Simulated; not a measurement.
**LiC+ (singlet): wave-function methods side by side, cc-pVQZ**

Aim: climb from Hartree-Fock through coupled cluster for LiC+ (singlet) at one geometry and basis, and see what each rung misses.

Computed with an electronic-structure code, Gaussian basis. Level: cc-pVQZ, core rule «outside noble gas», up to 2 orbitals frozen.

Plan: UHF; CCSD(T) on RHF; CCSD(T) on UHF; BCCD(T) on RHF; CCSDT(Q) on RHF; CCSDT(Q) on UHF; Full CI in the symmetry of the determinant.

10 further runs of the same task are left out: 2 for a known fault of the program, 4 that didn't finish, 4 set aside as unsound or not needed. Runs told in other sessions of the task aren't counted.

### 1 What is computed

The geometry is a PBE0/def2-TZVP stationary point (not a proven minimum).

2 atoms, charge 1, spin multiplicity 1.

Atoms are counted from 1 here; the program's logs count them from 0.

Bond lengths: C1–Li2 2.292 Å.

In the tables R marks a restricted determinant and U an unrestricted one; energies count from the table's Hartree-Fock row.

### 2 UHF

File in.yaml:

```yaml
crystal:
  periodic: [false, false, false]
  atoms:
    - {symbol: C, position_ang: [0.000000, 0.000000, 0.000000]}
    - {symbol: Li, position_ang: [0.000000, 0.000000, 2.292400]}
basis:
  gaussian: {orbitals: cc-pVQZ}
total_charge: 1
magnetization: {spin_polarized: true, initial_magnetization: 0}
hamiltonian: {xc: hf}
output: {orbitals: {seedname: orbitals}}
```

Run with:

```sh
$ dft run in.yaml --threads 1 --pin off --events-out ev --progress --plain --max-ram 2393MiB
```

The program printed:

```text
Functional definition: HF
  name "HF"
  cite "Fock, Z. Phys. 61, 126 (1930) doi:10.1007/BF01340294"
  parent pbe
  exchange = exact_x
  correlation = 0
426 factors; their error is unknown
mean field evaluation 1: about -1220.8512 eV, gradient 8.2e0 eV
mean field evaluation 2: about -1221.1963 eV, gradient 1.2e0 eV
mean field evaluation 4: about -1221.2048 eV, gradient 2.9e-1 eV
mean field evaluation 8: about -1221.2008 eV, gradient 2.3e-4 eV
mean field evaluation 16: about -1222.3724 eV, gradient 2.3e0 eV
mean field evaluation 32: about -1221.2058 eV, gradient 7.7e-5 eV
mean field evaluation 64: about -1222.3066 eV, gradient 5.5e0 eV
mean field evaluation 96: about -1222.1782 eV, gradient 1.1e0 eV
mean field evaluation 128: about -1221.8069 eV, gradient 9.9e-2 eV
mean field -1222.51932994 eV, -44.9267567219 hartree, gradient 8.6e-6 eV, S^2 0.991014; 6 other end points of the search recorded, 0 dependent functions left out
reference -1222.51932994 eV, -44.9267567219 hartree; 4, 4 occupied and 106, 106 virtual orbitals, 426 factors
Total energy: -1222.51932994 eV, -44.9267567219 hartree
```

It took 2 s on 1 thread of Arm Neoverse V1, shared host.

From the report: ⟨S²⟩ of the determinant 0.991 (pure singlet: 0.00). The determinant of HF (⟨S²⟩ 0.99) is far from a pure spin state, so its energy mixes those of several spin states; that is harmless only where they are near-degenerate.

The unrestricted solution breaks the spin symmetry, so the restricted determinant is unstable here.

### 3 CCSD(T) on RHF

Edit in.yaml of step 2 so:

```diff
@@ -8,4 +8,3 @@
 total_charge: 1
-magnetization: {spin_polarized: true, initial_magnetization: 0}
-hamiltonian: {xc: hf}
-output: {orbitals: {seedname: orbitals}}
+magnetization: {spin_polarized: false}
+correlation: {method: ccsd_t, electrons: outside_noble_gas}
```

The command is unchanged.

The program printed (excerpt; [...] marks lines left out):

```text
Functional definition: HF
  name "HF"
  cite "Fock, Z. Phys. 61, 126 (1930) doi:10.1007/BF01340294"
  parent pbe
[...]
634 factors; integrals over basis functions are off by at most 9.6e-4 eV
[...]
mean field -1221.20085325 eV, -44.8783035972 hartree, gradient 1.3e-6 eV, S^2 0.000000; 5 other end points of the search recorded, 0 dependent functions left out; unrestricted orbitals would lower it
[...]
determinant -1221.20085325 eV, -44.8783035972 hartree, with singles and doubles -1224.59243681 eV, -45.0029419943 hartree
determinant -1219.98666052 eV, -44.8336828376 hartree, with singles and doubles -1223.53060297 eV, -44.9639203202 hartree
unrestricted determinant -1222.51934229 eV, -44.9267571758 hartree, S^2 0.9910
2 core orbitals not correlated: weight in the atoms' cores, before any rotation towards them, 1.000 or more for the frozen orbitals, at most 0.000 for the correlated occupied ones
reference -1221.20085325 eV, -44.8783035972 hartree; 2, 2 occupied and 106, 106 virtual orbitals, 634 factors
second order -2.49516728 eV of doubles, -0.00000000 eV of singles
cycle   1  -3.24352776 eV  change   -1.7e-1 eV  update   2.5e-2
[...]
cycle  17  -3.29853849 eV  change   -8.1e-7 eV  update   1.0e-6
perturbative correction -0.10011679 eV, -0.0036792243 hartree
Total energy: -1224.59950853 eV, -45.0032018751 hartree
```

Wall time 4.2 s (1 thread of Arm Neoverse V1, shared host); peak memory 0.35 GiB.

From the report: correlation -3.3987 eV; T1 0.009; largest double amplitude 0.16.

### 4 CCSD(T) on UHF

Edit in.yaml of step 3 so:

```diff
@@ -8,3 +8,3 @@
 total_charge: 1
-magnetization: {spin_polarized: false}
+magnetization: {spin_polarized: true, initial_magnetization: 0}
 correlation: {method: ccsd_t, electrons: outside_noble_gas}
```

The command is unchanged.

The program printed (excerpt; [...] marks lines left out):

```text
Functional definition: HF
  name "HF"
  cite "Fock, Z. Phys. 61, 126 (1930) doi:10.1007/BF01340294"
  parent pbe
[...]
634 factors; integrals over basis functions are off by at most 9.6e-4 eV
[...]
mean field -1222.51934232 eV, -44.9267571770 hartree, gradient 1.4e-6 eV, S^2 0.991014; 19 other end points of the search recorded, 0 dependent functions left out
determinant -1222.51934232 eV, -44.9267571770 hartree, with singles and doubles -1225.16296691 eV, -45.0239085887 hartree
determinant -1222.46425160 eV, -44.9247326301 hartree, with singles and doubles -1225.14642535 eV, -45.0233006977 hartree
determinant -1221.80698610 eV, -44.9005785688 hartree, with singles and doubles -1224.55538301 eV, -45.0015802922 hartree
determinant -1222.51934232 eV, -44.9267571770 hartree, with singles and doubles -1225.11481965 eV, -45.0221392093 hartree
determinant -1222.46425160 eV, -44.9247326301 hartree, with singles and doubles -1225.07526569 eV, -45.0206856282 hartree
determinant -1221.20085325 eV, -44.8783035972 hartree, with singles and doubles -1224.60769551 eV, -45.0035027412 hartree
determinant -1219.98666052 eV, -44.8336828376 hartree, with singles and doubles -1223.55895529 eV, -44.9649622490 hartree
2 core orbitals not correlated: weight in the atoms' cores, before any rotation towards them, 1.000 or more for the frozen orbitals, at most 0.000 for the correlated occupied ones
reference -1222.51934232 eV, -44.9267571770 hartree; 2, 2 occupied and 106, 106 virtual orbitals, 634 factors
second order -1.88245782 eV of doubles, -0.00000000 eV of singles
cycle   1  -2.59547309 eV  change    4.2e-6 eV  update   7.1e-6
[...]
cycle   5  -2.59542548 eV  change    2.1e-6 eV  update   1.7e-6
perturbative correction -0.16033510 eV, -0.0058922063 hartree
WARN: the results are in doubt because among natural orbitals full CI differs from the method by +0.699 eV
Total energy: -1225.27510290 eV, -45.0280295103 hartree
In doubt: among natural orbitals full CI differs from the method by +0.699 eV
```

It took 41 s on 1 thread of Arm Neoverse V1, shared host; peak memory 0.77 GiB.

From the report: ⟨S²⟩ of the determinant 0.991 (pure singlet: 0.00); correlation -2.7558 eV; T1 0.012; largest double amplitude 0.12. The determinant of CCSD(T) (⟨S²⟩ 0.99) is far from a pure spin state, so its energy mixes those of several spin states; high orders of coupled cluster remove much of that, low ones don't. The program marks this result as in doubt; its last lines say why.

### 5 BCCD(T) on RHF

Edit in.yaml of step 4 so:

```diff
@@ -8,3 +8,3 @@
 total_charge: 1
-magnetization: {spin_polarized: true, initial_magnetization: 0}
-correlation: {method: ccsd_t, electrons: outside_noble_gas}
+magnetization: {spin_polarized: false}
+correlation: {method: bccd_t, electrons: outside_noble_gas}
```

Launched as before.

The program printed (excerpt; [...] marks lines left out):

```text
Functional definition: HF
  name "HF"
  cite "Fock, Z. Phys. 61, 126 (1930) doi:10.1007/BF01340294"
  parent pbe
[...]
634 factors; integrals over basis functions are off by at most 9.6e-4 eV
[...]
mean field -1221.20085325 eV, -44.8783035972 hartree, gradient 1.3e-6 eV, S^2 0.000000; 5 other end points of the search recorded, 0 dependent functions left out; unrestricted orbitals would lower it
[...]
determinant -1221.20085325 eV, -44.8783035972 hartree, with singles and doubles -1224.59243681 eV, -45.0029419943 hartree
determinant -1219.98666052 eV, -44.8336828376 hartree, with singles and doubles -1223.53060297 eV, -44.9639203202 hartree
unrestricted determinant -1222.51934229 eV, -44.9267571758 hartree, S^2 0.9910
2 core orbitals not correlated: weight in the atoms' cores, before any rotation towards them, 1.000 or more for the frozen orbitals, at most 0.000 for the correlated occupied ones
reference -1221.20085325 eV, -44.8783035972 hartree; 2, 2 occupied and 106, 106 virtual orbitals, 634 factors
second order -2.49516728 eV of doubles, -0.00000000 eV of singles
cycle   1  -3.24257018 eV  change   -1.7e-1 eV  update   2.5e-2
[...]
cycle  15  -3.29751528 eV  change    6.1e-7 eV  update   4.7e-6
perturbative correction -0.10128566 eV, -0.0037221795 hartree
Total energy: -1224.59965420 eV, -45.0032072282 hartree
```

Wall time 6 s (1 thread of Arm Neoverse V1, shared host); peak memory 0.42 GiB.

From the report: correlation -3.3988 eV; largest double amplitude 0.16.

### 6 CCSDT(Q) on RHF

Edit in.yaml of step 5 so:

```diff
@@ -9,2 +9,2 @@
 magnetization: {spin_polarized: false}
-correlation: {method: bccd_t, electrons: outside_noble_gas}
+correlation: {method: ccsdt_q, electrons: outside_noble_gas}
```

The command is unchanged.

The program printed (excerpt; [...] marks lines left out):

```text
Functional definition: HF
  name "HF"
  cite "Fock, Z. Phys. 61, 126 (1930) doi:10.1007/BF01340294"
  parent pbe
[...]
1248 factors; integrals over basis functions are off by at most 1.6e-7 eV
[...]
mean field -1221.20085326 eV, -44.8783035978 hartree, gradient 1.3e-6 eV, S^2 0.000000; 5 other end points of the search recorded, 0 dependent functions left out; unrestricted orbitals would lower it
[...]
determinant -1221.20085326 eV, -44.8783035978 hartree, with singles and doubles -1224.59243968 eV, -45.0029420998 hartree
determinant -1219.98666060 eV, -44.8336828405 hartree, with singles and doubles -1223.53060131 eV, -44.9639202592 hartree
unrestricted determinant -1222.51934236 eV, -44.9267571785 hartree, S^2 0.9910
2 core orbitals not correlated: weight in the atoms' cores, before any rotation towards them, 1.000 or more for the frozen orbitals, at most 0.000 for the correlated occupied ones
reference -1221.20085326 eV, -44.8783035978 hartree; 2, 2 occupied and 106, 106 virtual orbitals, 1248 factors
second order -2.49517140 eV of doubles, -0.00000000 eV of singles
cycle   1  -2.92242810 eV  change   -4.3e-1 eV  update   6.2e-2
[...]
cycle  21  -3.41921007 eV  change   -3.0e-8 eV  update   6.9e-8
perturbative correction -0.01722795 eV, -0.0006331153 hartree
Total energy: -1224.63729128 eV, -45.0045903657 hartree
```

It took 44 s on 1 thread of Arm Neoverse V1, shared host; peak memory 0.64 GiB.

From the report: correlation -3.4364 eV; T1 0.009; largest double amplitude 0.20.

### 7 CCSDT(Q) on UHF

Edit in.yaml of step 6 so:

```diff
@@ -8,3 +8,3 @@
 total_charge: 1
-magnetization: {spin_polarized: false}
+magnetization: {spin_polarized: true, initial_magnetization: 0}
 correlation: {method: ccsdt_q, electrons: outside_noble_gas}
```

The command is unchanged.

The program printed (excerpt; [...] marks lines left out):

```text
Functional definition: HF
  name "HF"
  cite "Fock, Z. Phys. 61, 126 (1930) doi:10.1007/BF01340294"
  parent pbe
[...]
1248 factors; integrals over basis functions are off by at most 1.6e-7 eV
[...]
mean field -1222.51934244 eV, -44.9267571814 hartree, gradient 1.4e-6 eV, S^2 0.991014; 20 other end points of the search recorded, 0 dependent functions left out
determinant -1222.51934244 eV, -44.9267571814 hartree, with singles and doubles -1225.16296781 eV, -45.0239086216 hartree
determinant -1222.46425173 eV, -44.9247326351 hartree, with singles and doubles -1225.14642891 eV, -45.0233008282 hartree
determinant -1221.80698623 eV, -44.9005785735 hartree, with singles and doubles -1224.55538462 eV, -45.0015803515 hartree
determinant -1222.51934244 eV, -44.9267571814 hartree, with singles and doubles -1225.11481899 eV, -45.0221391851 hartree
determinant -1222.46425173 eV, -44.9247326351 hartree, with singles and doubles -1225.07526655 eV, -45.0206856598 hartree
determinant -1221.20085326 eV, -44.8783035978 hartree, with singles and doubles -1224.60769969 eV, -45.0035028947 hartree
determinant -1219.98666060 eV, -44.8336828405 hartree, with singles and doubles -1223.55895936 eV, -44.9649623985 hartree
2 core orbitals not correlated: weight in the atoms' cores, before any rotation towards them, 1.000 or more for the frozen orbitals, at most 0.000 for the correlated occupied ones
reference -1222.51934244 eV, -44.9267571814 hartree; 2, 2 occupied and 106, 106 virtual orbitals, 1248 factors
second order -1.88246012 eV of doubles, -0.00000000 eV of singles
cycle   1  -2.24234834 eV  change   -3.6e-1 eV  update   5.3e-2
[...]
cycle   2  -3.05351246 eV  change    7.2e-9 eV  update   7.2e-8
perturbative correction -0.03789729 eV, -0.0013926995 hartree
WARN: the results are in doubt because among natural orbitals full CI differs from the method by +1.098 eV
Total energy: -1225.61075219 eV, -45.0403643940 hartree
In doubt: among natural orbitals full CI differs from the method by +1.098 eV
```

It took 11 min on 1 thread of Arm Neoverse V1, shared host; peak memory 2 GiB.

From the report: ⟨S²⟩ of the determinant 0.991 (pure singlet: 0.00); correlation -3.0914 eV; T1 0.078; largest double amplitude 0.42. The determinant of CCSDT(Q) (⟨S²⟩ 0.99) is far from a pure spin state, so its energy mixes those of several spin states; high orders of coupled cluster remove much of that, low ones don't. Mind the lines of doubt at the end of the log.

### 8 Full CI in the symmetry of the determinant

File in.yaml:

```yaml
crystal:
  periodic: [false, false, false]
  atoms:
    - {symbol: C, position_ang: [0.000000, 0.000000, 0.000000]}
    - {symbol: Li, position_ang: [0.000000, 0.000000, 2.292400]}
basis:
  gaussian: {orbitals: cc-pVQZ, occupation: {up: {"A1": 4}, down: {"A1": 4}}}
total_charge: 1
correlation: {method: fci, electrons: outside_noble_gas}
```

Launched as before.

The program printed:

```text
Functional definition: HF
  name "HF"
  cite "Fock, Z. Phys. 61, 126 (1930) doi:10.1007/BF01340294"
  parent pbe
  exchange = exact_x
  correlation = 0
1248 factors; integrals over basis functions are off by at most 1.6e-7 eV
mean field evaluation 1: about -1220.8466 eV, gradient 1.2e1 eV
mean field evaluation 2: about -1221.2012 eV, gradient 1.6e-1 eV
mean field evaluation 4: about -1221.2009 eV, gradient 3.1e-5 eV
mean field -1221.20085326 eV, -44.8783035978 hartree, gradient 2.1e-6 eV, S^2 0.000000; 0 other end points of the search recorded, 0 dependent functions left out; unrestricted orbitals would lower it
mean field evaluation 8: about -1221.2709 eV, gradient 1.0e1 eV
mean field evaluation 16: about -1222.5193 eV, gradient 1.3e-3 eV
unrestricted determinant -1222.51934244 eV, -44.9267571814 hartree, S^2 0.9910
2 core orbitals not correlated: weight in the atoms' cores, before any rotation towards them, 1.000 or more for the frozen orbitals, at most 0.000 for the correlated occupied ones
reference -1221.20085326 eV, -44.8783035978 hartree; 2, 2 occupied and 106, 106 virtual orbitals, 1248 factors
Error: with vectors over 8403972 determinants and the model space of their search the run needs 3.21 GiB of the host's memory, and 2.33 GiB are given
refused for memory
```

It took 9 s on 1 thread of Arm Neoverse V1, shared host; peak memory 0.55 GiB.

The run was refused for memory; it gives no energy for the table.

### 9 All levels against the top one

No level here is safe as a reference; RCCSDT(Q) serves as a yardstick only. Rows without a time are mean-field rows or come out of runs for another level: lower rungs of the coupled-cluster runs, or the Hartree-Fock search.

Differences are taken before rounding.

| method | energy from the lowest RHF (meV) | from RCCSDT(Q) (meV) | time |
| --- | --- | --- | --- |
| RHF | 0.0 | +3436.4 |  |
| UHF | -1318.5 | +2117.9 |  |
| RMP2 | -2495.2 | +941.3 |  |
| UMP2 | -3200.9 | +235.5 |  |
| RCCSD | -3298.5 | +137.9 |  |
| UCCSD | -3913.9 | -477.5 |  |
| RCCSD(T) | -3398.7 | +37.8 | 4.2 s |
| UCCSD(T) | -4074.2 | -637.8 | 41 s |
| BCCD(T) | -3398.8 | +37.6 | 6 s |
| RCCSDT | -3419.2 | +17.2 |  |
| UCCSDT | -4372.0 | -935.6 |  |
| RCCSDT(Q) | -3436.4 | 0 | 44 s |
| UCCSDT(Q) | -4409.9 | -973.5 | 11 min |

Among the levels timed on like hardware and quicker than the yardstick, those that no quicker one beats, quickest first: RCCSD(T) (4.2 s, +37.8 meV); BCCD(T) (6 s, +37.6 meV).

The program flags UCCSD(T), UCCSDT(Q) as in doubt (see the logs), so read those rows with care; the flags are large difference.

### 10 Summary of results

| quantity | value |
| --- | --- |
| RCCSDT(Q) from the RHF energy | -3.4364 eV |
| RMP2 from RCCSDT(Q) | +941.3 meV |
| UMP2 from RCCSDT(Q) | +235.5 meV |
| RCCSD from RCCSDT(Q) | +137.9 meV |
| RCCSD(T) from RCCSDT(Q) | +37.8 meV |
| UCCSD(T) from RCCSDT(Q) | -637.8 meV |
| UCCSDT(Q) from RCCSDT(Q) | -973.5 meV |
| T1 diagnostic | 0.009 |

**Reading.** RCCSD(T) misses by +37.8 meV, 1.1 % of the correlation energy. CCSD(T) misses by +37.8 meV on the restricted determinant and by -637.8 meV on the unrestricted one; the two need not hold the same state or core. Warnings: restricted reference is unstable; spin contamination.

The restricted and unrestricted ladders end 0.97 eV apart at CCSDT(Q), which points to two states or an unsound top rung; rows of one don't measure the error of the other.
